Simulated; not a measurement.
**Question.** K$_{2}$O (anti-fluorite, space group No. 225) is relaxed with LDA in a plane-wave PAW code. What lattice parameters of the conventional cell result?

**Answer.** a = 6.183 Å.

**Question.** Is it a metal or does it have a gap at this level?

**Answer.** A gap of 2.01 eV, indirect.

Measured, for comparison: a (Å) 6.440 [temperature not stated; as given in Syrotyuk, Shved, Condensed Matter Physics (2015), arXiv:1510.06546] against 6.183. The calculation is for a static lattice.

Space group Fm-3m (anti-fluorite). The cell was relaxed with LDA under the symmetry of its start; phonons on a q-mesh show no instability.

Potentials: the later of the program's two PAW sets.
